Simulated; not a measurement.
# AlH₄− (triplet): from Hartree-Fock to the top rungs, aug-cc-pVDZ

How much of the correlation energy of AlH₄− (triplet) does each wave-function method recover here?

The runs use an electronic-structure code, Gaussian basis; aug-cc-pVDZ, core rule «outside noble gas», up to 5 orbitals frozen.

To be run: UHF; CCSD(T) on ROHF; CCSD(T) on UHF; BCCD(T) on ROHF; CISD; CCSDT(Q) on ROHF; CCSDT(Q) on UHF; CASSCF and MRCISD+Q, 8 electrons in 8 orbitals; CASSCF and NEVPT2, 8 electrons in 8 orbitals.

6 further runs of the same task are left out: 2 for a known fault of the program, 1 that didn't finish, 3 set aside as unsound or not needed.

**1. The system**

The geometry is a PBE0/def2-TZVPD stationary point (not a proven minimum) of the parent state, kept for this charge and spin.

5 atoms, charge -1, spin multiplicity 3.

Atoms are counted from 1 here; the program's logs count them from 0.

Bond lengths: Al1–H2 1.647 Å, Al1–H3 1.647 Å, Al1–H4 1.647 Å, Al1–H5 1.647 Å. Angles: H2–Al1–H3 109.5°, H2–Al1–H4 109.5°, H2–Al1–H5 109.5°, H3–Al1–H4 109.5°, H3–Al1–H5 109.5°, H4–Al1–H5 109.5°.

In the tables R marks a restricted open-shell determinant and U an unrestricted one; 'valence' is the active space of 8 electrons in 8 orbitals; energies count from the table's Hartree-Fock row.

**2. UHF**

Input file in.yaml:

```yaml
crystal:
  periodic: [false, false, false]
  atoms:
    - {symbol: Al, position_ang: [0.000000, 0.000000, 0.000000]}
    - {symbol: H, position_ang: [0.950024, 0.951316, 0.950557]}
    - {symbol: H, position_ang: [-0.953809, -0.947378, 0.950700]}
    - {symbol: H, position_ang: [-0.947451, 0.949943, -0.954490]}
    - {symbol: H, position_ang: [0.951236, -0.953882, -0.946767]}
basis:
  gaussian: {orbitals: aug-cc-pVDZ}
total_charge: -1
magnetization: {spin_polarized: true, initial_magnetization: 2}
hamiltonian: {xc: hf}
output: {orbitals: {seedname: orbitals}}
```

Command:

```
$ dft run in.yaml --threads 1 --pin off --events-out ev --progress --plain --max-ram 4096MiB --backend cpu
```

The program printed:

```text
Functional definition: HF
  name "HF"
  cite "Fock, Z. Phys. 61, 126 (1930) doi:10.1007/BF01340294"
  parent pbe
  exchange = exact_x
  correlation = 0
697 factors; their error is unknown
mean field evaluation 1: about -6638.7622 eV, gradient 1.1e1 eV
mean field evaluation 2: about -6640.4527 eV, gradient 3.3e0 eV
mean field evaluation 4: about -6640.6705 eV, gradient 5.3e-1 eV
mean field evaluation 8: about -6640.9199 eV, gradient 1.1e-1 eV
mean field evaluation 16: about -6640.9610 eV, gradient 5.6e-1 eV
mean field evaluation 32: about -6641.2314 eV, gradient 2.9e-2 eV
mean field evaluation 64: about -6641.1706 eV, gradient 1.8e-1 eV
mean field evaluation 96: about -6639.6352 eV, gradient 2.3e0 eV
mean field evaluation 128: about -6640.3600 eV, gradient 4.9e0 eV
mean field evaluation 160: about -6641.0333 eV, gradient 2.4e-1 eV
mean field evaluation 192: about -6641.2289 eV, gradient 5.4e-2 eV
mean field evaluation 224: about -6641.2311 eV, gradient 2.5e-2 eV
mean field evaluation 256: about -6640.8998 eV, gradient 1.4e0 eV
mean field evaluation 288: about -6640.2526 eV, gradient 5.5e-1 eV
mean field evaluation 320: about -6641.1481 eV, gradient 3.2e-1 eV
mean field evaluation 352: about -6640.7132 eV, gradient 7.7e-1 eV
mean field evaluation 384: about -6638.8384 eV, gradient 1.1e1 eV
mean field evaluation 416: about -6641.0071 eV, gradient 4.4e-1 eV
mean field evaluation 448: about -6641.0422 eV, gradient 9.1e-1 eV
mean field evaluation 480: about -6640.5085 eV, gradient 6.6e-6 eV
mean field -6641.23143341 eV, -244.0607535893 hartree, gradient 3.0e-6 eV, S^2 2.007136; 11 other end points of the search recorded, 0 dependent functions left out
reference -6641.23143341 eV, -244.0607535893 hartree; 10, 8 occupied and 53, 55 virtual orbitals, 697 factors
Total energy: -6641.23143341 eV, -244.0607535893 hartree
```

Run time: 4.2 s. Hardware: 1 thread of AMD EPYC 7R13, shared host.

From the report: ⟨S²⟩ of the determinant 2.007 (pure triplet: 2.00).

**3. CCSD(T) on ROHF**

Changes to in.yaml since step 2:

```diff
@@ -11,4 +11,4 @@
 total_charge: -1
-magnetization: {spin_polarized: true, initial_magnetization: 2}
-hamiltonian: {xc: hf}
-output: {orbitals: {seedname: orbitals}}
+magnetization: {spin_polarized: false, initial_magnetization: 2}
+correlation: {method: ccsd_t, electrons: outside_noble_gas}
+output: {forces: true}
```

The command is unchanged.

The program printed, shortened:

```text
Functional definition: HF
  name "HF"
  cite "Fock, Z. Phys. 61, 126 (1930) doi:10.1007/BF01340294"
  parent pbe
[...]
605 factors; integrals over basis functions are off by at most 4.1e-4 eV
[...]
a density is far from that of the atoms, so the factors are made again for it
621 factors; integrals over basis functions are off by at most 4.1e-4 eV
[...]
mean field -6641.19429073 eV, -244.0593886210 hartree, gradient 2.8e-6 eV, S^2 2.000000; 43 other end points of the search recorded, 0 dependent functions left out
[...]
determinant -6641.19429073 eV, -244.0593886210 hartree, with singles and doubles -6644.52746394 eV, -244.1818804773 hartree
determinant -6640.99169210 eV, -244.0519432588 hartree, with singles and doubles -6644.35198582 eV, -244.1754317754 hartree
determinant -6640.99161065 eV, -244.0519402657 hartree, with singles and doubles -6644.35127355 eV, -244.1754055998 hartree
[...]
reference -6641.19429073 eV, -244.0593886210 hartree; 5, 3 occupied and 53, 55 virtual orbitals, 621 factors
second order -2.46094422 eV of doubles, -0.02093041 eV of singles
cycle   1  -3.31986525 eV  change   -2.5e-6 eV  update   2.9e-6
[...]
cycle   8  -3.31986265 eV  change   -9.8e-9 eV  update   6.7e-8
perturbative correction -0.07572661 eV, -0.0027829017 hartree
[...]
WARN: the results are in doubt because the forces break the atoms' symmetry
Total energy: -6644.58987998 eV, -244.1841742246 hartree
Atom 0 at     0.000000     0.000000     0.000000 Å, force     2.113210    -2.118769     2.128905 eV/Å
Atom 1 at     0.950024     0.951316     0.950557 Å, force    -0.473050     0.398258    -0.476303 eV/Å
Atom 2 at    -0.953809    -0.947378     0.950700 Å, force    -0.397014     0.474088    -0.476309 eV/Å
Atom 3 at    -0.947451     0.949943    -0.954490 Å, force    -0.770048     0.772074    -0.775767 eV/Å
Atom 4 at     0.951236    -0.953882    -0.946767 Å, force    -0.473099     0.474349    -0.400525 eV/Å
Dipole moment:     0.810147    -0.812278     0.816162 e Å
In doubt: the forces break the atoms' symmetry
```

Run time: 64 s. Hardware: 1 thread of AMD EPYC 7R13, shared host; peak memory 0.33 GiB.

From the report: correlation -3.3956 eV; T1 0.037; largest double amplitude 0.03. The program marks this result as in doubt; its last lines say why.

**4. CCSD(T) on UHF**

Changes to in.yaml since step 3:

```diff
@@ -11,3 +11,3 @@
 total_charge: -1
-magnetization: {spin_polarized: false, initial_magnetization: 2}
+magnetization: {spin_polarized: true, initial_magnetization: 2}
 correlation: {method: ccsd_t, electrons: outside_noble_gas}
```

Launched as before.

The program printed, shortened:

```text
Functional definition: HF
  name "HF"
  cite "Fock, Z. Phys. 61, 126 (1930) doi:10.1007/BF01340294"
  parent pbe
[...]
605 factors; integrals over basis functions are off by at most 4.1e-4 eV
[...]
a density is far from that of the atoms, so the factors are made again for it
621 factors; integrals over basis functions are off by at most 4.1e-4 eV
[...]
mean field -6641.23185690 eV, -244.0607691523 hartree, gradient 2.1e-6 eV, S^2 2.007136; 39 other end points of the search recorded, 0 dependent functions left out
determinant -6641.23185690 eV, -244.0607691523 hartree, with singles and doubles -6644.52882444 eV, -244.1819304749 hartree
determinant -6641.04490631 eV, -244.0538988450 hartree, with singles and doubles -6644.35366272 eV, -244.1754934004 hartree
determinant -6641.04477992 eV, -244.0538942003 hartree, with singles and doubles -6644.35343687 eV, -244.1754851004 hartree
[...]
reference -6641.23185690 eV, -244.0607691523 hartree; 5, 3 occupied and 53, 55 virtual orbitals, 621 factors
second order -2.46134203 eV of doubles, -0.00000000 eV of singles
cycle   1  -3.28307919 eV  change   -2.8e-6 eV  update   2.6e-6
[...]
cycle   7  -3.28307813 eV  change   -1.1e-9 eV  update   6.8e-8
perturbative correction -0.07519770 eV, -0.0027634644 hartree
[...]
WARN: the results are in doubt because the forces break the atoms' symmetry
Total energy: -6644.59013273 eV, -244.1841835128 hartree
Atom 0 at     0.000000     0.000000     0.000000 Å, force    -2.120752     2.126651     2.110784 eV/Å
Atom 1 at     0.950024     0.951316     0.950557 Å, force     0.399109    -0.475770    -0.472473 eV/Å
Atom 2 at    -0.953809    -0.947378     0.950700 Å, force     0.474654    -0.400429    -0.472479 eV/Å
Atom 3 at    -0.947451     0.949943    -0.954490 Å, force     0.474403    -0.475717    -0.396878 eV/Å
Atom 4 at     0.951236    -0.953882    -0.946767 Å, force     0.772586    -0.774735    -0.768955 eV/Å
Dipole moment:    -0.812554     0.814814     0.808736 e Å
In doubt: the forces break the atoms' symmetry
```

Run time: 65 s. Hardware: 1 thread of AMD EPYC 7R13, shared host; peak memory 0.32 GiB.

From the report: ⟨S²⟩ of the determinant 2.007 (pure triplet: 2.00); correlation -3.3583 eV; T1 0.031; largest double amplitude 0.03. Mind the lines of doubt at the end of the log.

**5. BCCD(T) on ROHF**

Changes to in.yaml since step 4:

```diff
@@ -11,4 +11,3 @@
 total_charge: -1
-magnetization: {spin_polarized: true, initial_magnetization: 2}
-correlation: {method: ccsd_t, electrons: outside_noble_gas}
-output: {forces: true}
+magnetization: {spin_polarized: false, initial_magnetization: 2}
+correlation: {method: bccd_t, electrons: outside_noble_gas}
```

The command is unchanged.

The program printed, shortened:

```text
Functional definition: HF
  name "HF"
  cite "Fock, Z. Phys. 61, 126 (1930) doi:10.1007/BF01340294"
  parent pbe
[...]
605 factors; integrals over basis functions are off by at most 4.1e-4 eV
[...]
a density is far from that of the atoms, so the factors are made again for it
621 factors; integrals over basis functions are off by at most 4.1e-4 eV
[...]
mean field -6641.19429073 eV, -244.0593886210 hartree, gradient 2.8e-6 eV, S^2 2.000000; 43 other end points of the search recorded, 0 dependent functions left out
[...]
determinant -6641.19429073 eV, -244.0593886210 hartree, with singles and doubles -6644.52746394 eV, -244.1818804773 hartree
determinant -6640.99169210 eV, -244.0519432588 hartree, with singles and doubles -6644.35198582 eV, -244.1754317754 hartree
determinant -6640.99161065 eV, -244.0519402657 hartree, with singles and doubles -6644.35127355 eV, -244.1754055998 hartree
[...]
determinant -6640.22769200 eV, -244.0238667731 hartree, with singles and doubles -6644.32619374 eV, -244.1744839339 hartree
determinant -6640.19904080 eV, -244.0228138609 hartree, with singles and doubles -6644.30498535 eV, -244.1737045401 hartree
determinant -6639.96133763 eV, -244.0140784305 hartree, with singles and doubles -6644.23540045 eV, -244.1711473421 hartree
5 core orbitals not correlated: weight in the atoms' cores, before any rotation towards them, 1.000 or more for the frozen orbitals, at most 0.000 for the correlated occupied ones
reference -6641.19429073 eV, -244.0593886210 hartree; 5, 3 occupied and 53, 55 virtual orbitals, 621 factors
second order -2.46094422 eV of doubles, -0.02093041 eV of singles
cycle   1  -3.32091523 eV  change   -1.1e-3 eV  update   1.0e-2
[...]
cycle  12  -3.31573962 eV  change    3.5e-7 eV  update   5.1e-6
perturbative correction -0.08119786 eV, -0.0029839664 hartree
Total energy: -6644.59122821 eV, -244.1842237709 hartree
```

Wall time 58 s (1 thread of AMD EPYC 7R13, shared host); peak memory 0.29 GiB.

From the report: correlation -3.3969 eV; largest double amplitude 0.03.

**6. CISD**

Changes to in.yaml since step 5:

```diff
@@ -12,2 +12,2 @@
 magnetization: {spin_polarized: false, initial_magnetization: 2}
-correlation: {method: bccd_t, electrons: outside_noble_gas}
+correlation: {active_space: {ras: {orbitals: [3, 2, 53], electrons: 8, max_holes: 2, max_particles: 2}, fixed_orbitals: true}}
```

Same command.

The program printed, shortened:

```text
Functional definition: HF
  name "HF"
  cite "Fock, Z. Phys. 61, 126 (1930) doi:10.1007/BF01340294"
  parent pbe
[...]
605 factors; integrals over basis functions are off by at most 4.1e-4 eV
[...]
a density is far from that of the atoms, so the factors are made again for it
621 factors; integrals over basis functions are off by at most 4.1e-4 eV
[...]
mean field -6641.19429073 eV, -244.0593886210 hartree, gradient 9.1e-7 eV, S^2 2.000000; 23 other end points of the search recorded, 0 dependent functions left out
reference -6641.19429073 eV, -244.0593886210 hartree; 10, 8 occupied and 53, 55 virtual orbitals, 621 factors
state -6644.34873112 eV, -244.1753121674 hartree
Total energy: -6644.34873112 eV, -244.1753121674 hartree
```

Run time: 9.5 s. Hardware: 1 thread of AMD EPYC 7R13, shared host.

From the report: 117,450 determinants.

(Continued in part 2 of 2.)
